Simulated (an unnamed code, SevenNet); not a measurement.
For 1T (CdI2-type) ZrSe2, the machine-learned potential SevenNet-l3i5 (trained on PBE and PBE+U data) gives:

```
Item                              Value
------------------------------  -------
equilibrium lattice constant a  3.802 Å
lattice parameter c             6.757 Å
```

Question: What does PBE0 (plane waves, PAW; the unnamed code) give for the same quantities?

Answer: 
- lattice constant a: 3.792 Å (falls by 0.3 %)
- lattice parameter c: 6.752 Å (no resolved change: the layers are so weakly bound that a fit to the pressure puts the PBE0 volume at 28.29 Å³/atom, against 28.03 in the relaxed cell)

For comparison: lattice constant a 3.77 Å (measured, temperature not stated, not corrected to a static lattice; as tabulated in Björkman (2014), arXiv:1406.2436); lattice parameter c 6.122 Å (measured, temperature not stated, zero-point anharmonic expansion removed (computed with revB86b-DF2); no thermal correction; as tabulated in Björkman (2014), arXiv:1406.2436).

Changes are worked out from the printed values.

Unless a cell is named, each level is at its own relaxed cell (SevenNet-l3i5 28.20, PBE0 28.03 Å³/atom).

Caveats: the cell comes from a level without a dispersion term, which matters for the spacing of layers, chains or molecules (PBE0). The unnamed code's density-functional and Hartree–Fock values are scalar-relativistic unless marked +SOC, with PAW data made under PBE.
